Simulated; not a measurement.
**SiPH (singlet): from Hartree-Fock to the top rungs at distance Si1–P2 = 2.759 Å, 6-31G**

How much of the correlation energy of SiPH (singlet) does each wave-function method recover here?

Method: 6-31G, core rule «outside noble gas», up to 10 orbitals frozen; program: unnamed code, Gaussian basis.

The runs, in order: UHF; CCSD(T) on RHF; CCSD(T) on UHF; BCCD(T) on RHF; CISD; CCSDT(Q) on RHF; CCSDT(Q) on UHF; CCSDTQ on RHF; CCSDTQ on UHF; CASSCF and MRCISD+Q, 2 electrons in 2 orbitals; CASSCF and NEVPT2, 2 electrons in 2 orbitals; CASSCF and MRCISD+Q, 10 electrons in 9 orbitals; CASSCF and NEVPT2, 10 electrons in 9 orbitals; Full CI.

8 further runs of the same task are left out: 1 for a known fault of the program, 7 that didn't finish. Runs told in other sessions of the task aren't counted.

## 1. The system

The geometry derives from a PBE0/def2-TZVP stationary point (not a proven minimum). One bond is set to the value named and the two fragments are kept rigid.

3 atoms, charge 0, spin multiplicity 1.

Atoms are counted from 1 here; the program's logs count them from 0.

Bond lengths: P2–H3 1.492 Å.

As a file:

```xyz
3
charge 0, multiplicity 1
Si    0.0000   -0.0056    1.4568
P     0.0000   -0.0363   -1.3020
H     0.0000    1.2715   -0.5842
```

In the tables R marks a restricted determinant and U an unrestricted one; 'pair' is the active space of 2 electrons in 2 orbitals; 'valence' is the active space of 10 electrons in 9 orbitals; energies count from the table's Hartree-Fock row.

## 2. UHF

in.yaml

```yaml
crystal:
  periodic: [false, false, false]
  atoms:
    - {symbol: Si, position_ang: [0.000000, -0.005564, 1.456844]}
    - {symbol: P, position_ang: [0.000000, -0.036332, -1.301984]}
    - {symbol: H, position_ang: [0.000000, 1.271517, -0.584213]}
basis:
  gaussian: {orbitals: 6-31G}
magnetization: {spin_polarized: true, initial_magnetization: 0}
hamiltonian: {xc: hf}
output: {orbitals: {seedname: orbitals}}
```

Run with:

```
$ dft run in.yaml --threads 1 --pin off --events-out ev --progress --plain --max-ram 4096MiB --backend cpu
```

What it wrote:

```text
Functional definition: HF
  name "HF"
  cite "Fock, Z. Phys. 61, 126 (1930) doi:10.1007/BF01340294"
  parent pbe
  exchange = exact_x
  correlation = 0
312 factors; integrals over basis functions are off by at most 2.7e-4 eV
mean field evaluation 1: about -17139.7747 eV, gradient 1.7e1 eV
mean field evaluation 2: about -17139.7764 eV, gradient 1.7e1 eV
mean field evaluation 4: about -17143.5530 eV, gradient 2.0e0 eV
mean field evaluation 8: about -17143.6359 eV, gradient 1.6e-1 eV
mean field evaluation 16: about -17143.8401 eV, gradient 1.4e0 eV
mean field evaluation 32: about -17144.1697 eV, gradient 9.0e-1 eV
mean field evaluation 64: about -17145.2026 eV, gradient 2.8e-1 eV
mean field evaluation 96: about -17145.2325 eV, gradient 2.1e-1 eV
mean field evaluation 128: about -17144.7363 eV, gradient 7.4e-1 eV
mean field evaluation 160: about -17144.7234 eV, gradient 6.8e-1 eV
mean field evaluation 192: about -17143.2584 eV, gradient 9.3e-1 eV
mean field evaluation 224: about -17141.8851 eV, gradient 3.3e0 eV
mean field evaluation 256: about -17140.4604 eV, gradient 3.2e0 eV
mean field evaluation 288: about -17143.6434 eV, gradient 8.6e-4 eV
mean field -17145.23436038 eV, -630.0757412867 hartree, gradient 1.1e-5 eV, S^2 1.395954; 8 other end points of the search recorded, 0 dependent functions left out
reference -17145.23436038 eV, -630.0757412867 hartree; 15, 15 occupied and 13, 13 virtual orbitals, 312 factors
Total energy: -17145.23436038 eV, -630.0757412867 hartree
```

Run time: 0.78 s. Hardware: 1 thread of AMD EPYC 7R13, shared host.

From the report: ⟨S²⟩ of the determinant 1.396 (pure singlet: 0.00). The determinant of HF (⟨S²⟩ 1.40) is far from a pure spin state, so its energy mixes those of several spin states; that is harmless only where they are near-degenerate.

The unrestricted solution breaks the spin symmetry, so the restricted determinant is unstable here.

## 3. CCSD(T) on RHF

in.yaml: that of step 2 with these lines changed.

```diff
@@ -8,4 +8,3 @@
   gaussian: {orbitals: 6-31G}
-magnetization: {spin_polarized: true, initial_magnetization: 0}
-hamiltonian: {xc: hf}
-output: {orbitals: {seedname: orbitals}}
+magnetization: {spin_polarized: false}
+correlation: {method: ccsd_t, electrons: outside_noble_gas}
```

Launched as before.

What it wrote, shortened:

```text
Functional definition: HF
  name "HF"
  cite "Fock, Z. Phys. 61, 126 (1930) doi:10.1007/BF01340294"
  parent pbe
[...]
312 factors; integrals over basis functions are off by at most 2.7e-4 eV
[...]
mean field -17143.64338082 eV, -630.0172738661 hartree, gradient 1.4e-6 eV, S^2 0.000000; 13 other end points of the search recorded, 0 dependent functions left out; unrestricted orbitals would lower it
[...]
determinant -17143.64338082 eV, -630.0172738661 hartree, with singles and doubles -17147.99053443 eV, -630.1770288150 hartree
determinant -17141.10701200 eV, -629.9240640313 hartree, with singles and doubles -17143.88169637 eV, -630.0260318011 hartree
determinant -17140.66092322 eV, -629.9076705711 hartree, with singles and doubles -17143.46509382 eV, -630.0107219398 hartree
determinant -17140.64248942 eV, -629.9069931413 hartree, with singles and doubles -17143.29801590 eV, -630.0045819395 hartree
[...]
unrestricted determinant -17145.23436038 eV, -630.0757412867 hartree, S^2 1.3960
10 core orbitals not correlated: weight in the atoms' cores, before any rotation towards them, 1.000 or more for the frozen orbitals, at most 0.000 for the correlated occupied ones
reference -17143.64338082 eV, -630.0172738661 hartree; 5, 5 occupied and 13, 13 virtual orbitals, 312 factors
second order -3.66497485 eV of doubles, -0.00000000 eV of singles
cycle   1  -4.35994013 eV  change   -1.3e-2 eV  update   6.4e-3
[...]
cycle  12  -4.36444394 eV  change   -2.9e-7 eV  update   2.7e-6
perturbative correction -0.35080617 eV, -0.0128918891 hartree
Total energy: -17148.35863093 eV, -630.1905561117 hartree
```

It took 1.6 s on 1 thread of AMD EPYC 7R13, shared host.

From the report: correlation -4.7153 eV; T1 0.097; largest double amplitude 0.33.

## 4. CCSD(T) on UHF

in.yaml: that of step 3 with these lines changed.

```diff
@@ -8,3 +8,3 @@
   gaussian: {orbitals: 6-31G}
-magnetization: {spin_polarized: false}
+magnetization: {spin_polarized: true, initial_magnetization: 0}
 correlation: {method: ccsd_t, electrons: outside_noble_gas}
```

The command is unchanged.

What it wrote, shortened:

```text
Functional definition: HF
  name "HF"
  cite "Fock, Z. Phys. 61, 126 (1930) doi:10.1007/BF01340294"
  parent pbe
[...]
312 factors; integrals over basis functions are off by at most 2.7e-4 eV
[...]
mean field -17145.23436038 eV, -630.0757412867 hartree, gradient 2.2e-6 eV, S^2 1.395956; 22 other end points of the search recorded, 0 dependent functions left out
determinant -17145.23436038 eV, -630.0757412867 hartree, with singles and doubles -17147.96952142 eV, -630.1762566011 hartree
determinant -17144.75224775 eV, -630.0580239745 hartree, with singles and doubles -17147.39216683 eV, -630.1550392113 hartree
determinant -17144.53511559 eV, -630.0500445145 hartree, with singles and doubles -17146.69020581 eV, -630.1292426193 hartree
determinant -17143.60165212 eV, -630.0157403650 hartree, with singles and doubles -17146.26822975 eV, -630.1137352853 hartree
[...]
determinant -17145.23436038 eV, -630.0757412867 hartree, with singles and doubles -17148.09632260 eV, -630.1809164584 hartree
determinant -17143.75040780 eV, -630.0212070353 hartree, with singles and doubles -17148.02732045 eV, -630.1783806762 hartree
determinant -17143.64338082 eV, -630.0172738661 hartree, with singles and doubles -17147.99129050 eV, -630.1770565999 hartree
determinant -17143.64338082 eV, -630.0172738661 hartree, with singles and doubles -17148.00782921 eV, -630.1776643864 hartree
10 core orbitals not correlated: weight in the atoms' cores, before any rotation towards them, 1.000 or more for the frozen orbitals, at most 0.000 for the correlated occupied ones
reference -17145.23436038 eV, -630.0757412867 hartree; 5, 5 occupied and 13, 13 virtual orbitals, 312 factors
second order -1.72678233 eV of doubles, -0.00000000 eV of singles
cycle   1  -2.86196160 eV  change    6.2e-7 eV  update   4.2e-6
perturbative correction -0.12363405 eV, -0.0045434676 hartree
Total energy: -17148.21995603 eV, -630.1854599031 hartree
```

Wall time 4 s (1 thread of AMD EPYC 7R13, shared host).

From the report: ⟨S²⟩ of the determinant 1.396 (pure singlet: 0.00); correlation -2.9856 eV; T1 0.113; largest double amplitude 0.33. The determinant of CCSD(T) (⟨S²⟩ 1.40) is far from a pure spin state, so its energy mixes those of several spin states; high orders of coupled cluster remove much of that, low ones don't.

## 5. BCCD(T) on RHF

in.yaml: that of step 4 with these lines changed.

```diff
@@ -8,3 +8,3 @@
   gaussian: {orbitals: 6-31G}
-magnetization: {spin_polarized: true, initial_magnetization: 0}
-correlation: {method: ccsd_t, electrons: outside_noble_gas}
+magnetization: {spin_polarized: false}
+correlation: {method: bccd_t, electrons: outside_noble_gas}
```

Same command.

What it wrote, shortened:

```text
Functional definition: HF
  name "HF"
  cite "Fock, Z. Phys. 61, 126 (1930) doi:10.1007/BF01340294"
  parent pbe
[...]
312 factors; integrals over basis functions are off by at most 2.7e-4 eV
[...]
mean field -17143.64338082 eV, -630.0172738661 hartree, gradient 1.4e-6 eV, S^2 0.000000; 13 other end points of the search recorded, 0 dependent functions left out; unrestricted orbitals would lower it
[...]
determinant -17143.64338082 eV, -630.0172738661 hartree, with singles and doubles -17147.99053443 eV, -630.1770288150 hartree
determinant -17141.10701200 eV, -629.9240640313 hartree, with singles and doubles -17143.88169637 eV, -630.0260318011 hartree
determinant -17140.66092322 eV, -629.9076705711 hartree, with singles and doubles -17143.46509382 eV, -630.0107219398 hartree
determinant -17140.64248942 eV, -629.9069931413 hartree, with singles and doubles -17143.29801590 eV, -630.0045819395 hartree
[...]
unrestricted determinant -17145.23436038 eV, -630.0757412867 hartree, S^2 1.3960
10 core orbitals not correlated: weight in the atoms' cores, before any rotation towards them, 1.000 or more for the frozen orbitals, at most 0.000 for the correlated occupied ones
reference -17143.64338082 eV, -630.0172738661 hartree; 5, 5 occupied and 13, 13 virtual orbitals, 312 factors
second order -3.66497485 eV of doubles, -0.00000000 eV of singles
cycle   1  -4.14190456 eV  change    2.1e-1 eV  update   1.4e-1
[...]
cycle  14  -4.36504036 eV  change    5.8e-6 eV  update   5.3e-6
perturbative correction -0.26747931 eV, -0.0098296834 hartree
Total energy: -17148.27590049 eV, -630.1875158240 hartree
```

Run time: 1.7 s. Hardware: 1 thread of AMD EPYC 7R13, shared host.

From the report: correlation -4.6325 eV; largest double amplitude 0.34.

## 6. CISD

in.yaml: that of step 5 with these lines changed.

```diff
@@ -8,3 +8,2 @@
   gaussian: {orbitals: 6-31G}
-magnetization: {spin_polarized: false}
-correlation: {method: bccd_t, electrons: outside_noble_gas}
+correlation: {active_space: {ras: {orbitals: [5, 0, 13], electrons: 10, max_holes: 2, max_particles: 2}, fixed_orbitals: true}}
```

Launched as before.

What it wrote, shortened:

```text
Functional definition: HF
  name "HF"
  cite "Fock, Z. Phys. 61, 126 (1930) doi:10.1007/BF01340294"
  parent pbe
[...]
312 factors; integrals over basis functions are off by at most 2.7e-4 eV
[...]
mean field -17143.64338082 eV, -630.0172738661 hartree, gradient 1.4e-6 eV, S^2 0.000000; 12 other end points of the search recorded, 0 dependent functions left out
reference -17143.64338082 eV, -630.0172738661 hartree; 15, 15 occupied and 13, 13 virtual orbitals, 312 factors
state -17147.44298628 eV, -630.1569067916 hartree
Total energy: -17147.44298628 eV, -630.1569067916 hartree
```

Run time: 0.6 s. Hardware: 1 thread of AMD EPYC 7R13, shared host.

From the report: 3,236 determinants.

## 7. CCSDT(Q) on RHF

in.yaml: that of step 6 with these lines changed.

```diff
@@ -8,2 +8,3 @@
   gaussian: {orbitals: 6-31G}
-correlation: {active_space: {ras: {orbitals: [5, 0, 13], electrons: 10, max_holes: 2, max_particles: 2}, fixed_orbitals: true}}
+magnetization: {spin_polarized: false}
+correlation: {method: ccsdt_q, electrons: outside_noble_gas}
```

Launched as before.

What it wrote, shortened:

```text
Functional definition: HF
  name "HF"
  cite "Fock, Z. Phys. 61, 126 (1930) doi:10.1007/BF01340294"
  parent pbe
[...]
560 factors; integrals over basis functions are off by at most 4.8e-8 eV
[...]
mean field -17143.64351845 eV, -630.0172789242 hartree, gradient 1.4e-6 eV, S^2 0.000000; 13 other end points of the search recorded, 0 dependent functions left out; unrestricted orbitals would lower it
determinant -17143.64351845 eV, -630.0172789242 hartree, with singles and doubles -17147.99065200 eV, -630.1770331356 hartree
determinant -17141.10711280 eV, -629.9240677356 hartree, with singles and doubles -17143.88178082 eV, -630.0260349048 hartree
determinant -17140.66107688 eV, -629.9076762181 hartree, with singles and doubles -17143.46522261 eV, -630.0107266730 hartree
determinant -17140.64272894 eV, -629.9070019435 hartree, with singles and doubles -17143.29822365 eV, -630.0045895743 hartree
[...]
unrestricted determinant -17145.23449942 eV, -630.0757463962 hartree, S^2 1.3960
10 core orbitals not correlated: weight in the atoms' cores, before any rotation towards them, 1.000 or more for the frozen orbitals, at most 0.000 for the correlated occupied ones
reference -17143.64351845 eV, -630.0172789242 hartree; 5, 5 occupied and 13, 13 virtual orbitals, 560 factors
second order -3.66506188 eV of doubles, -0.00000000 eV of singles
cycle   1  -3.64242591 eV  change    2.3e-2 eV  update   2.4e-1
[...]
cycle  22  -4.65094440 eV  change   -7.0e-7 eV  update   8.5e-7
perturbative correction -0.06589178 eV, -0.0024214784 hartree
Total energy: -17148.36035464 eV, -630.1906194567 hartree
```

Wall time 2.4 s (1 thread of AMD EPYC 7R13, shared host).

From the report: correlation -4.7168 eV; T1 0.092; largest double amplitude 0.38.

## 8. CCSDT(Q) on UHF

in.yaml: that of step 7 with these lines changed.

```diff
@@ -8,3 +8,3 @@
   gaussian: {orbitals: 6-31G}
-magnetization: {spin_polarized: false}
+magnetization: {spin_polarized: true, initial_magnetization: 0}
 correlation: {method: ccsdt_q, electrons: outside_noble_gas}
```

Launched as before.

What it wrote, shortened:

```text
Functional definition: HF
  name "HF"
  cite "Fock, Z. Phys. 61, 126 (1930) doi:10.1007/BF01340294"
  parent pbe
[...]
560 factors; integrals over basis functions are off by at most 4.8e-8 eV
[...]
mean field -17145.23449942 eV, -630.0757463963 hartree, gradient 1.2e-6 eV, S^2 1.395958; 24 other end points of the search recorded, 0 dependent functions left out
determinant -17145.23449942 eV, -630.0757463963 hartree, with singles and doubles -17147.96964525 eV, -630.1762611516 hartree
determinant -17144.75234578 eV, -630.0580275768 hartree, with singles and doubles -17147.39224980 eV, -630.1550422602 hartree
determinant -17144.53525289 eV, -630.0500495605 hartree, with singles and doubles -17146.69036549 eV, -630.1292484876 hartree
determinant -17143.60183573 eV, -630.0157471125 hartree, with singles and doubles -17146.26837570 eV, -630.1137406490 hartree
[...]
determinant -17143.75055411 eV, -630.0212124121 hartree, with singles and doubles -17148.02743701 eV, -630.1783849596 hartree
determinant -17143.64351845 eV, -630.0172789242 hartree, with singles and doubles -17147.99140608 eV, -630.1770608473 hartree
determinant -17143.64351845 eV, -630.0172789242 hartree, with singles and doubles -17148.00794442 eV, -630.1776686202 hartree
10 core orbitals not correlated: weight in the atoms' cores, before any rotation towards them, 1.000 or more for the frozen orbitals, at most 0.000 for the correlated occupied ones
reference -17145.23449942 eV, -630.0757463963 hartree; 5, 5 occupied and 13, 13 virtual orbitals, 560 factors
second order -1.72680746 eV of doubles, -0.00000000 eV of singles
cycle   1  -2.14450060 eV  change   -4.2e-1 eV  update   9.4e-2
[...]
cycle  40  -3.05708003 eV  change    2.8e-7 eV  update   1.3e-7
perturbative correction -0.04267613 eV, -0.0015683190 hartree
Total energy: -17148.33425558 eV, -630.1896603340 hartree
```

It took 9.5 s on 1 thread of AMD EPYC 7R13, shared host.

From the report: ⟨S²⟩ of the determinant 1.396 (pure singlet: 0.00); correlation -3.0998 eV; T1 0.132; largest double amplitude 0.47. The determinant of CCSDT(Q) (⟨S²⟩ 1.40) is far from a pure spin state, so its energy mixes those of several spin states; high orders of coupled cluster remove much of that, low ones don't.

## 9. CCSDTQ on RHF

in.yaml: that of step 8 with these lines changed.

```diff
@@ -8,3 +8,3 @@
   gaussian: {orbitals: 6-31G}
-magnetization: {spin_polarized: true, initial_magnetization: 0}
-correlation: {method: ccsdt_q, electrons: outside_noble_gas}
+magnetization: {spin_polarized: false}
+correlation: {method: ccsdtq, electrons: outside_noble_gas}
```

Same command.

What it wrote, shortened:

```text
Functional definition: HF
  name "HF"
  cite "Fock, Z. Phys. 61, 126 (1930) doi:10.1007/BF01340294"
  parent pbe
[...]
560 factors; integrals over basis functions are off by at most 4.8e-8 eV
[...]
mean field -17143.64351845 eV, -630.0172789242 hartree, gradient 1.4e-6 eV, S^2 0.000000; 13 other end points of the search recorded, 0 dependent functions left out; unrestricted orbitals would lower it
determinant -17143.64351845 eV, -630.0172789242 hartree, with singles and doubles -17147.99065200 eV, -630.1770331356 hartree
determinant -17141.10711280 eV, -629.9240677356 hartree, with singles and doubles -17143.88178082 eV, -630.0260349048 hartree
determinant -17140.66107688 eV, -629.9076762181 hartree, with singles and doubles -17143.46522261 eV, -630.0107266730 hartree
determinant -17140.64272894 eV, -629.9070019435 hartree, with singles and doubles -17143.29822365 eV, -630.0045895743 hartree
[...]
unrestricted determinant -17145.23449942 eV, -630.0757463962 hartree, S^2 1.3960
10 core orbitals not correlated: weight in the atoms' cores, before any rotation towards them, 1.000 or more for the frozen orbitals, at most 0.000 for the correlated occupied ones
reference -17143.64351845 eV, -630.0172789242 hartree; 5, 5 occupied and 13, 13 virtual orbitals, 560 factors
second order -3.66506188 eV of doubles, -0.00000000 eV of singles
cycle   1  -3.64242478 eV  change    2.3e-2 eV  update   2.4e-1
[...]
cycle  27  -4.70297354 eV  change   -2.6e-7 eV  update   4.0e-7
Total energy: -17148.34649200 eV, -630.1901100141 hartree
```

Wall time 15 s (1 thread of AMD EPYC 7R13, shared host).

From the report: correlation -4.7030 eV; T1 0.092; largest double amplitude 0.39.

## 10. CCSDTQ on UHF

in.yaml: that of step 9 with these lines changed.

```diff
@@ -8,3 +8,3 @@
   gaussian: {orbitals: 6-31G}
-magnetization: {spin_polarized: false}
+magnetization: {spin_polarized: true, initial_magnetization: 0}
 correlation: {method: ccsdtq, electrons: outside_noble_gas}
```

Run with:

```
$ dft run in.yaml --threads 2 --pin off --events-out ev --progress --plain --max-ram 24576MiB --backend cuda --devices 0, --max-vram 18GiB
```

What it wrote, shortened:

```text
Functional definition: HF
  name "HF"
  cite "Fock, Z. Phys. 61, 126 (1930) doi:10.1007/BF01340294"
  parent pbe
[...]
560 factors; integrals over basis functions are off by at most 4.8e-8 eV
[...]
mean field -17145.23449942 eV, -630.0757463963 hartree, gradient 1.2e-6 eV, S^2 1.395958; 25 other end points of the search recorded, 0 dependent functions left out
determinant -17145.23449942 eV, -630.0757463963 hartree, with singles and doubles -17147.96964459 eV, -630.1762611273 hartree
determinant -17144.75234578 eV, -630.0580275768 hartree, with singles and doubles -17147.39224961 eV, -630.1550422531 hartree
determinant -17144.53525289 eV, -630.0500495605 hartree, with singles and doubles -17146.69052796 eV, -630.1292544582 hartree
determinant -17143.60183573 eV, -630.0157471125 hartree, with singles and doubles -17146.26837430 eV, -630.1137405975 hartree
[...]
determinant -17143.75055411 eV, -630.0212124121 hartree, with singles and doubles -17148.02743958 eV, -630.1783850542 hartree
determinant -17143.64351845 eV, -630.0172789242 hartree, with singles and doubles -17147.99141165 eV, -630.1770610521 hartree
determinant -17143.64351845 eV, -630.0172789242 hartree, with singles and doubles -17148.00795084 eV, -630.1776688559 hartree
10 core orbitals not correlated: weight in the atoms' cores, before any rotation towards them, 1.000 or more for the frozen orbitals, at most 0.000 for the correlated occupied ones
reference -17145.23449942 eV, -630.0757463963 hartree; 5, 5 occupied and 13, 13 virtual orbitals, 560 factors
second order -1.72680746 eV of doubles, -0.00000000 eV of singles
cycle   1  -2.14450119 eV  change   -4.2e-1 eV  update   9.4e-2
[...]
cycle  47  -3.11425270 eV  change    7.0e-7 eV  update   3.5e-7
WARN: these amplitudes may be one of several solutions (largest doubles amplitude 0.54, level shift 0.00 eV)
Total energy: -17148.34875211 eV, -630.1901930720 hartree
```

Wall time 51 s (1 × H100 (card shared with other runs) with 2 threads of AMD EPYC 7R13, shared host); peak host memory 0.85 GiB.

From the report: ⟨S²⟩ of the determinant 1.396 (pure singlet: 0.00); correlation -3.1143 eV; T1 0.142; largest double amplitude 0.54. The determinant of CCSDTQ (⟨S²⟩ 1.40) is far from a pure spin state, so its energy mixes those of several spin states; high orders of coupled cluster remove much of that, low ones don't. The report flags that the cluster equations may have other roots.

(Part 1 of 2 ends here.)
